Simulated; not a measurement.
System: chalcopyrite AgGaSe₂. Method: r²SCAN-D4 (plane waves, PAW).

Run with plane-wave cutoff 560 eV, 8×8×8 k mesh, Fermi–Dirac smearing 0.01 eV, no spin polarisation, scalar-relativistic PAW data made under PBE.

Shape and atoms are relaxed at each volume.

The direct gap at Γ against volume; x = 100 ln(V/24.535 Å³). One gap is withheld.

```
V (Å³/atom)      x  gap (eV)
-----------  -----  --------
23.553       -4.08     1.001
24.044       -2.02     0.936
24.535        0.00     0.878
25.025        1.98     0.825
25.516        3.92         ?
```

Q: Fit a straight line to the rows shown, give the volume deformation potential and predict the withheld gap.

A: Means of the 4 rows: x̄ = -1.030, ȳ = 0.9100 eV. Σ(x − x̄)(y − ȳ) = -0.5921 and Σ(x − x̄)² = 20.404, so the slope is -0.0290 eV per unit of x, and dE_g/d ln V = -2.9 eV. At x = 3.92: 0.9100 + (-0.0290) × (3.92 − (-1.030)) = 0.766 eV. The run gives 0.773 eV, 0.007 eV above the line.

Measured, for comparison: band gap 1.83 eV (temperature not stated, no zero-point or thermal correction, direct or pseudo-direct at Γ; as tabulated in Ghosh et al. (2024), arXiv:2401.16805).

Spin–orbit coupling is not included.

Note: the bulk modulus comes from volumes at which shape and atoms were relaxed.
